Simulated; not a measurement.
# B₂H (doublet): B2PLYP, PBE-QIDH over a scan of the distance B1–H3, 6-31G

Aim: run B₂H (doublet) with these functionals over a scan of the distance B1–H3, and hold them against the top wave-function level at the same points.

The runs use an electronic-structure code, Gaussian basis; 6-31G, all electrons in the functionals, frozen cores in the correlation of double hybrids and RPA.

To be run: B2PLYP, PBE-QIDH, at 0.953 Å; 1.048 Å; 1.177 Å; 1.306 Å; 1.435 Å; 1.631 Å; 1.840 Å; 2.206 Å; 2.590 Å; 3.197 Å; 4.052 Å.

22 further runs of the same task are left out: 1 for a known fault of the program, 14 that didn't finish, 7 set aside as unsound or not needed.

**1. The system**

The geometry derives from a PBE0/def2-TZVP stationary point (not a proven minimum). One bond is set to the value named and the two fragments are kept rigid.

3 atoms, charge 0, spin multiplicity 2.

Atoms are counted from 1 here; the program's logs count them from 0.

Bond lengths: B1–B2 1.523 Å, B1–H3 1.177 Å. Angles: B2–B1–H3 180.0°.

No dispersion term is added.

The geometry shown and the zero of energy belong to the point 1.177 Å. The yardstick, FCI, and other wave-function levels (R restricted, U unrestricted, valence and pair active spaces) come from earlier runs.

**2. B2PLYP, 0.953 Å**

The input, in.yaml:

```yaml
crystal:
  periodic: [false, false, false]
  atoms:
    - {symbol: B, position_ang: [0.000000, 0.000000, 0.189904]}
    - {symbol: B, position_ang: [0.000000, 0.000000, -1.332808]}
    - {symbol: H, position_ang: [0.000000, 0.000000, 1.142904]}
basis:
  gaussian: {orbitals: 6-31G}
magnetization: {spin_polarized: true, initial_magnetization: 1}
hamiltonian: {xc: {name: B2PLYP}}
correlation: {electrons: outside_noble_gas}
```

Run with:

```
> dft run in.yaml --threads 1 --pin off --events-out ev --progress --plain --max-ram 2393MiB
```

The program printed:

```text
Functional definition: B2PLYP
  name "B2PLYP"
  cite "Grimme, J. Chem. Phys. 124, 034108 (2006) doi:10.1063/1.2148954"
  cite "Becke, Phys. Rev. A 38, 3098 (1988) doi:10.1103/PhysRevA.38.3098"
  cite "Lee, Yang & Parr, Phys. Rev. B 37, 785 (1988) doi:10.1103/PhysRevB.37.785"
  parameter a = 0.53
  parameter c = 0.27
  exchange = (1 - a)*b88_x + a*exact_x
  correlation = (1 - c)*lyp_c + c*(mp2_os + mp2_ss)
284 factors; integrals over basis functions are off by at most 1.3e-4 eV
mean field evaluation 1: about -1356.7371 eV, gradient 5.5e0 eV
mean field evaluation 2: about -1356.7341 eV, gradient 5.5e0 eV
mean field evaluation 4: about -1357.0558 eV, gradient 5.1e-1 eV
mean field evaluation 8: about -1357.0630 eV, gradient 5.9e-3 eV
mean field evaluation 16: about -1357.0630 eV, gradient 3.2e-6 eV
mean field evaluation 32: about -1358.0767 eV, gradient 1.6e-1 eV
mean field evaluation 64: about -1358.1124 eV, gradient 4.2e0 eV
mean field evaluation 96: about -1357.7672 eV, gradient 7.7e-1 eV
mean field evaluation 128: about -1358.3708 eV, gradient 1.4e-6 eV
mean field -1358.37075452 eV, -49.9192044918 hartree, gradient 1.4e-6 eV, S^2 1.750729; 13 other end points of the search recorded, 0 dependent functions left out
2 core orbitals not correlated: weight in the atoms' cores, before any rotation towards them, 1.000 or more for the frozen orbitals, at most 0.000 for the correlated occupied ones
reference -1358.37086406 eV, -49.9192085174 hartree; 4, 3 occupied and 14, 15 virtual orbitals, 284 factors
second order -2.27290950 eV of doubles, -0.00000000 eV of singles
Total energy: -1358.98454963 eV, -49.9417610460 hartree
```

It took 2.5 s on 1 thread of Arm Neoverse V1, shared host.

From the report: ⟨S²⟩ of the determinant 1.751 (pure doublet: 0.75). The determinant is far from a pure spin state, so its energy mixes those of several spin states (harmless only where they are near-degenerate, as at dissociation).

**3. B2PLYP, 1.048 Å**

The input, in.yaml:

```yaml
crystal:
  periodic: [false, false, false]
  atoms:
    - {symbol: B, position_ang: [0.000000, 0.000000, 0.158237]}
    - {symbol: B, position_ang: [0.000000, 0.000000, -1.364475]}
    - {symbol: H, position_ang: [0.000000, 0.000000, 1.206237]}
basis:
  gaussian: {orbitals: 6-31G}
magnetization: {spin_polarized: true, initial_magnetization: 1}
hamiltonian: {xc: {name: B2PLYP}}
correlation: {electrons: outside_noble_gas}
```

The command is unchanged.

The program printed, shortened:

```text
Functional definition: B2PLYP
  name "B2PLYP"
  cite "Grimme, J. Chem. Phys. 124, 034108 (2006) doi:10.1063/1.2148954"
  cite "Becke, Phys. Rev. A 38, 3098 (1988) doi:10.1103/PhysRevA.38.3098"
  cite "Lee, Yang & Parr, Phys. Rev. B 37, 785 (1988) doi:10.1103/PhysRevB.37.785"
[...]
284 factors; integrals over basis functions are off by at most 1.8e-4 eV
[...]
mean field -1359.08913293 eV, -49.9456044115 hartree, gradient 2.9e-6 eV, S^2 1.750756; 13 other end points of the search recorded, 0 dependent functions left out
2 core orbitals not correlated: weight in the atoms' cores, before any rotation towards them, 1.000 or more for the frozen orbitals, at most 0.000 for the correlated occupied ones
reference -1359.08924353 eV, -49.9456084760 hartree; 4, 3 occupied and 14, 15 virtual orbitals, 284 factors
second order -2.31842765 eV of doubles, -0.00000000 eV of singles
Total energy: -1359.71521899 eV, -49.9686126500 hartree
```

Run time: 2.4 s. Hardware: 1 thread of Arm Neoverse V1, shared host.

From the report: ⟨S²⟩ of the determinant 1.751 (pure doublet: 0.75). The determinant is far from a pure spin state, so its energy mixes those of several spin states (harmless only where they are near-degenerate, as at dissociation).

**4. B2PLYP, 1.177 Å**

The input, in.yaml:

```yaml
crystal:
  periodic: [false, false, false]
  atoms:
    - {symbol: B, position_ang: [0.000000, 0.000000, 0.115089]}
    - {symbol: B, position_ang: [0.000000, 0.000000, -1.407623]}
    - {symbol: H, position_ang: [0.000000, 0.000000, 1.292533]}
basis:
  gaussian: {orbitals: 6-31G}
magnetization: {spin_polarized: true, initial_magnetization: 1}
hamiltonian: {xc: {name: B2PLYP}}
correlation: {electrons: outside_noble_gas}
```

The command is unchanged.

The program printed, shortened:

```text
Functional definition: B2PLYP
  name "B2PLYP"
  cite "Grimme, J. Chem. Phys. 124, 034108 (2006) doi:10.1063/1.2148954"
  cite "Becke, Phys. Rev. A 38, 3098 (1988) doi:10.1103/PhysRevA.38.3098"
  cite "Lee, Yang & Parr, Phys. Rev. B 37, 785 (1988) doi:10.1103/PhysRevB.37.785"
[...]
284 factors; integrals over basis functions are off by at most 2.3e-4 eV
[...]
mean field -1359.34703579 eV, -49.9550821667 hartree, gradient 1.4e-6 eV, S^2 1.750832; 13 other end points of the search recorded, 0 dependent functions left out
2 core orbitals not correlated: weight in the atoms' cores, before any rotation towards them, 1.000 or more for the frozen orbitals, at most 0.000 for the correlated occupied ones
reference -1359.34714892 eV, -49.9550863242 hartree; 4, 3 occupied and 14, 15 virtual orbitals, 284 factors
second order -2.38690031 eV of doubles, -0.00000000 eV of singles
Total energy: -1359.99161200 eV, -49.9787699057 hartree
```

It took 2.5 s on 1 thread of Arm Neoverse V1, shared host.

From the report: ⟨S²⟩ of the determinant 1.751 (pure doublet: 0.75). The determinant is far from a pure spin state, so its energy mixes those of several spin states (harmless only where they are near-degenerate, as at dissociation).

**5. B2PLYP, 1.306 Å**

The input, in.yaml:

```yaml
crystal:
  periodic: [false, false, false]
  atoms:
    - {symbol: B, position_ang: [0.000000, 0.000000, 0.072237]}
    - {symbol: B, position_ang: [0.000000, 0.000000, -1.450475]}
    - {symbol: H, position_ang: [0.000000, 0.000000, 1.378237]}
basis:
  gaussian: {orbitals: 6-31G}
magnetization: {spin_polarized: true, initial_magnetization: 1}
hamiltonian: {xc: {name: B2PLYP}}
correlation: {electrons: outside_noble_gas}
```

Launched as before.

The program printed, shortened:

```text
Functional definition: B2PLYP
  name "B2PLYP"
  cite "Grimme, J. Chem. Phys. 124, 034108 (2006) doi:10.1063/1.2148954"
  cite "Becke, Phys. Rev. A 38, 3098 (1988) doi:10.1103/PhysRevA.38.3098"
  cite "Lee, Yang & Parr, Phys. Rev. B 37, 785 (1988) doi:10.1103/PhysRevB.37.785"
[...]
284 factors; integrals over basis functions are off by at most 2.5e-4 eV
[...]
mean field -1359.13937931 eV, -49.9474509318 hartree, gradient 2.5e-6 eV, S^2 1.751011; 12 other end points of the search recorded, 0 dependent functions left out
2 core orbitals not correlated: weight in the atoms' cores, before any rotation towards them, 1.000 or more for the frozen orbitals, at most 0.000 for the correlated occupied ones
reference -1359.13949537 eV, -49.9474551971 hartree; 4, 3 occupied and 14, 15 virtual orbitals, 284 factors
second order -2.46146338 eV of doubles, -0.00000000 eV of singles
Total energy: -1359.80409049 eV, -49.9718786170 hartree
```

It took 2.3 s on 1 thread of Arm Neoverse V1, shared host.

From the report: ⟨S²⟩ of the determinant 1.751 (pure doublet: 0.75). The determinant is far from a pure spin state, so its energy mixes those of several spin states (harmless only where they are near-degenerate, as at dissociation).

From 1.177 Å: +0.188 eV.

**6. B2PLYP, 1.435 Å**

The input, in.yaml:

```yaml
crystal:
  periodic: [false, false, false]
  atoms:
    - {symbol: B, position_ang: [0.000000, 0.000000, 0.029237]}
    - {symbol: B, position_ang: [0.000000, 0.000000, -1.493475]}
    - {symbol: H, position_ang: [0.000000, 0.000000, 1.464237]}
basis:
  gaussian: {orbitals: 6-31G}
magnetization: {spin_polarized: true, initial_magnetization: 1}
hamiltonian: {xc: {name: B2PLYP}}
correlation: {electrons: outside_noble_gas}
```

Same command.

The program printed, shortened:

```text
Functional definition: B2PLYP
  name "B2PLYP"
  cite "Grimme, J. Chem. Phys. 124, 034108 (2006) doi:10.1063/1.2148954"
  cite "Becke, Phys. Rev. A 38, 3098 (1988) doi:10.1103/PhysRevA.38.3098"
  cite "Lee, Yang & Parr, Phys. Rev. B 37, 785 (1988) doi:10.1103/PhysRevB.37.785"
[...]
284 factors; integrals over basis functions are off by at most 2.5e-4 eV
[...]
mean field -1358.69574591 eV, -49.9311477053 hartree, gradient 8.9e-7 eV, S^2 1.751454; 9 other end points of the search recorded, 0 dependent functions left out
2 core orbitals not correlated: weight in the atoms' cores, before any rotation towards them, 1.000 or more for the frozen orbitals, at most 0.000 for the correlated occupied ones
reference -1358.69586484 eV, -49.9311520757 hartree; 4, 3 occupied and 14, 15 virtual orbitals, 284 factors
second order -2.54442221 eV of doubles, -0.00000000 eV of singles
Total energy: -1359.38285884 eV, -49.9563986395 hartree
```

Wall time 2.2 s (1 thread of Arm Neoverse V1, shared host).

From the report: ⟨S²⟩ of the determinant 1.751 (pure doublet: 0.75). The determinant is far from a pure spin state, so its energy mixes those of several spin states (harmless only where they are near-degenerate, as at dissociation).

From 1.177 Å: +0.609 eV.

**7. B2PLYP, 1.631 Å**

The input, in.yaml:

```yaml
crystal:
  periodic: [false, false, false]
  atoms:
    - {symbol: B, position_ang: [0.000000, 0.000000, -0.036096]}
    - {symbol: B, position_ang: [0.000000, 0.000000, -1.558808]}
    - {symbol: H, position_ang: [0.000000, 0.000000, 1.594904]}
basis:
  gaussian: {orbitals: 6-31G}
magnetization: {spin_polarized: true, initial_magnetization: 1}
hamiltonian: {xc: {name: B2PLYP}}
correlation: {electrons: outside_noble_gas}
```

The command is unchanged.

The program printed, shortened:

```text
Functional definition: B2PLYP
  name "B2PLYP"
  cite "Grimme, J. Chem. Phys. 124, 034108 (2006) doi:10.1063/1.2148954"
  cite "Becke, Phys. Rev. A 38, 3098 (1988) doi:10.1103/PhysRevA.38.3098"
  cite "Lee, Yang & Parr, Phys. Rev. B 37, 785 (1988) doi:10.1103/PhysRevB.37.785"
[...]
284 factors; integrals over basis functions are off by at most 2.6e-4 eV
[...]
mean field -1357.83975022 eV, -49.8996904439 hartree, gradient 2.5e-6 eV, S^2 1.754183; 11 other end points of the search recorded, 0 dependent functions left out
2 core orbitals not correlated: weight in the atoms' cores, before any rotation towards them, 1.000 or more for the frozen orbitals, at most 0.000 for the correlated occupied ones
reference -1357.83987245 eV, -49.8996949357 hartree; 4, 3 occupied and 14, 15 virtual orbitals, 284 factors
second order -2.68880662 eV of doubles, -0.00000000 eV of singles
Total energy: -1358.56585024 eV, -49.9263741273 hartree
```

Wall time 2.3 s (1 thread of Arm Neoverse V1, shared host).

From the report: ⟨S²⟩ of the determinant 1.754 (pure doublet: 0.75). The determinant is far from a pure spin state, so its energy mixes those of several spin states (harmless only where they are near-degenerate, as at dissociation).

From 1.177 Å: +1.426 eV.

**8. B2PLYP, 1.840 Å**

The input, in.yaml:

```yaml
crystal:
  periodic: [false, false, false]
  atoms:
    - {symbol: B, position_ang: [0.000000, 0.000000, -0.105763]}
    - {symbol: B, position_ang: [0.000000, 0.000000, -1.628475]}
    - {symbol: H, position_ang: [0.000000, 0.000000, 1.734237]}
basis:
  gaussian: {orbitals: 6-31G}
magnetization: {spin_polarized: true, initial_magnetization: 1}
hamiltonian: {xc: {name: B2PLYP}}
correlation: {electrons: outside_noble_gas}
```

Same command.

The program printed, shortened:

```text
Functional definition: B2PLYP
  name "B2PLYP"
  cite "Grimme, J. Chem. Phys. 124, 034108 (2006) doi:10.1063/1.2148954"
  cite "Becke, Phys. Rev. A 38, 3098 (1988) doi:10.1103/PhysRevA.38.3098"
  cite "Lee, Yang & Parr, Phys. Rev. B 37, 785 (1988) doi:10.1103/PhysRevB.37.785"
[...]
284 factors; integrals over basis functions are off by at most 2.2e-4 eV
[...]
mean field -1356.90448567 eV, -49.8653201055 hartree, gradient 1.7e-6 eV, S^2 1.886313; 9 other end points of the search recorded, 0 dependent functions left out
2 core orbitals not correlated: weight in the atoms' cores, before any rotation towards them, 1.000 or more for the frozen orbitals, at most 0.000 for the correlated occupied ones
reference -1356.90460994 eV, -49.8653246724 hartree; 4, 3 occupied and 14, 15 virtual orbitals, 284 factors
second order -2.60445522 eV of doubles, -0.00000000 eV of singles
Total energy: -1357.60781285 eV, -49.8911669027 hartree
```

It took 2.1 s on 1 thread of Arm Neoverse V1, shared host.

From the report: ⟨S²⟩ of the determinant 1.886 (pure doublet: 0.75). The determinant is far from a pure spin state, so its energy mixes those of several spin states (harmless only where they are near-degenerate, as at dissociation).

From 1.177 Å: +2.384 eV.

**9. B2PLYP, 2.206 Å**

The input, in.yaml:

```yaml
crystal:
  periodic: [false, false, false]
  atoms:
    - {symbol: B, position_ang: [0.000000, 0.000000, -0.227763]}
    - {symbol: B, position_ang: [0.000000, 0.000000, -1.750475]}
    - {symbol: H, position_ang: [0.000000, 0.000000, 1.978237]}
basis:
  gaussian: {orbitals: 6-31G}
magnetization: {spin_polarized: true, initial_magnetization: 1}
hamiltonian: {xc: {name: B2PLYP}}
correlation: {electrons: outside_noble_gas}
```

Launched as before.

The program printed, shortened:

```text
Functional definition: B2PLYP
  name "B2PLYP"
  cite "Grimme, J. Chem. Phys. 124, 034108 (2006) doi:10.1063/1.2148954"
  cite "Becke, Phys. Rev. A 38, 3098 (1988) doi:10.1103/PhysRevA.38.3098"
  cite "Lee, Yang & Parr, Phys. Rev. B 37, 785 (1988) doi:10.1103/PhysRevB.37.785"
[...]
284 factors; integrals over basis functions are off by at most 1.5e-4 eV
[...]
mean field -1355.88847907 eV, -49.8279825515 hartree, gradient 1.7e-6 eV, S^2 2.236823; 15 other end points of the search recorded, 0 dependent functions left out
2 core orbitals not correlated: weight in the atoms' cores, before any rotation towards them, 1.000 or more for the frozen orbitals, at most 0.000 for the correlated occupied ones
reference -1355.88861019 eV, -49.8279873700 hartree; 4, 3 occupied and 14, 15 virtual orbitals, 284 factors
second order -2.29213942 eV of doubles, -0.00000000 eV of singles
Total energy: -1356.50748783 eV, -49.8507307039 hartree
```

It took 4.2 s on 1 thread of Arm Neoverse V1, shared host.

From the report: ⟨S²⟩ of the determinant 2.237 (pure doublet: 0.75). The determinant is far from a pure spin state, so its energy mixes those of several spin states (harmless only where they are near-degenerate, as at dissociation).

From 1.177 Å: +3.484 eV.

**10. B2PLYP, 2.590 Å**

The input, in.yaml:

```yaml
crystal:
  periodic: [false, false, false]
  atoms:
    - {symbol: B, position_ang: [0.000000, 0.000000, -0.355763]}
    - {symbol: B, position_ang: [0.000000, 0.000000, -1.878475]}
    - {symbol: H, position_ang: [0.000000, 0.000000, 2.234237]}
basis:
  gaussian: {orbitals: 6-31G}
magnetization: {spin_polarized: true, initial_magnetization: 1}
hamiltonian: {xc: {name: B2PLYP}}
correlation: {electrons: outside_noble_gas}
```

The command is unchanged.

The program printed, shortened:

```text
Functional definition: B2PLYP
  name "B2PLYP"
  cite "Grimme, J. Chem. Phys. 124, 034108 (2006) doi:10.1063/1.2148954"
  cite "Becke, Phys. Rev. A 38, 3098 (1988) doi:10.1103/PhysRevA.38.3098"
  cite "Lee, Yang & Parr, Phys. Rev. B 37, 785 (1988) doi:10.1103/PhysRevB.37.785"
[...]
284 factors; integrals over basis functions are off by at most 1.5e-4 eV
[...]
mean field -1355.45656589 eV, -49.8121100348 hartree, gradient 9.0e-7 eV, S^2 2.451843; 20 other end points of the search recorded, 0 dependent functions left out
2 core orbitals not correlated: weight in the atoms' cores, before any rotation towards them, 1.000 or more for the frozen orbitals, at most 0.000 for the correlated occupied ones
reference -1355.45670357 eV, -49.8121150945 hartree; 4, 3 occupied and 14, 15 virtual orbitals, 284 factors
second order -2.13528397 eV of doubles, -0.00000000 eV of singles
Total energy: -1356.03323024 eV, -49.8333020590 hartree
```

Wall time 5 s (1 thread of Arm Neoverse V1, shared host).

From the report: ⟨S²⟩ of the determinant 2.452 (pure doublet: 0.75). The determinant is far from a pure spin state, so its energy mixes those of several spin states (harmless only where they are near-degenerate, as at dissociation).

From 1.177 Å: +3.958 eV.

**11. B2PLYP, 3.197 Å**

The input, in.yaml:

```yaml
crystal:
  periodic: [false, false, false]
  atoms:
    - {symbol: B, position_ang: [0.000000, 0.000000, -0.558096]}
    - {symbol: B, position_ang: [0.000000, 0.000000, -2.080808]}
    - {symbol: H, position_ang: [0.000000, 0.000000, 2.638904]}
basis:
  gaussian: {orbitals: 6-31G}
magnetization: {spin_polarized: true, initial_magnetization: 1}
hamiltonian: {xc: {name: B2PLYP}}
correlation: {electrons: outside_noble_gas}
```

Launched as before.

The program printed, shortened:

```text
Functional definition: B2PLYP
  name "B2PLYP"
  cite "Grimme, J. Chem. Phys. 124, 034108 (2006) doi:10.1063/1.2148954"
  cite "Becke, Phys. Rev. A 38, 3098 (1988) doi:10.1103/PhysRevA.38.3098"
  cite "Lee, Yang & Parr, Phys. Rev. B 37, 785 (1988) doi:10.1103/PhysRevB.37.785"
[...]
284 factors; integrals over basis functions are off by at most 1.5e-4 eV
[...]
mean field -1355.26225262 eV, -49.8049691541 hartree, gradient 1.8e-6 eV, S^2 2.548530; 15 other end points of the search recorded, 0 dependent functions left out
2 core orbitals not correlated: weight in the atoms' cores, before any rotation towards them, 1.000 or more for the frozen orbitals, at most 0.000 for the correlated occupied ones
reference -1355.26239944 eV, -49.8049745496 hartree; 4, 3 occupied and 14, 15 virtual orbitals, 284 factors
second order -2.09082273 eV of doubles, -0.00000000 eV of singles
Total energy: -1355.82692158 eV, -49.8257203555 hartree
```

Wall time 3.5 s (1 thread of Arm Neoverse V1, shared host).

From the report: ⟨S²⟩ of the determinant 2.549 (pure doublet: 0.75). The determinant is far from a pure spin state, so its energy mixes those of several spin states (harmless only where they are near-degenerate, as at dissociation).

From 1.177 Å: +4.165 eV.

**12. B2PLYP, 4.052 Å**

The input, in.yaml:

```yaml
crystal:
  periodic: [false, false, false]
  atoms:
    - {symbol: B, position_ang: [0.000000, 0.000000, -0.843096]}
    - {symbol: B, position_ang: [0.000000, 0.000000, -2.365808]}
    - {symbol: H, position_ang: [0.000000, 0.000000, 3.208904]}
basis:
  gaussian: {orbitals: 6-31G}
magnetization: {spin_polarized: true, initial_magnetization: 1}
hamiltonian: {xc: {name: B2PLYP}}
correlation: {electrons: outside_noble_gas}
```

The command is unchanged.

The program printed, shortened:

```text
Functional definition: B2PLYP
  name "B2PLYP"
  cite "Grimme, J. Chem. Phys. 124, 034108 (2006) doi:10.1063/1.2148954"
  cite "Becke, Phys. Rev. A 38, 3098 (1988) doi:10.1103/PhysRevA.38.3098"
  cite "Lee, Yang & Parr, Phys. Rev. B 37, 785 (1988) doi:10.1103/PhysRevB.37.785"
[...]
284 factors; integrals over basis functions are off by at most 2.3e-4 eV
[...]
mean field -1355.21419401 eV, -49.8032030327 hartree, gradient 2.9e-6 eV, S^2 2.566371; 15 other end points of the search recorded, 0 dependent functions left out
2 core orbitals not correlated: weight in the atoms' cores, before any rotation towards them, 1.000 or more for the frozen orbitals, at most 0.000 for the correlated occupied ones
reference -1355.21435560 eV, -49.8032089711 hartree; 4, 3 occupied and 14, 15 virtual orbitals, 284 factors
second order -2.08576205 eV of doubles, -0.00000000 eV of singles
Total energy: -1355.77751136 eV, -49.8239045633 hartree
```

Wall time 4.7 s (1 thread of Arm Neoverse V1, shared host).

From the report: ⟨S²⟩ of the determinant 2.566 (pure doublet: 0.75). The determinant is far from a pure spin state, so its energy mixes those of several spin states (harmless only where they are near-degenerate, as at dissociation).

From 1.177 Å: +4.214 eV.

(Part 1 of 2 ends here.)
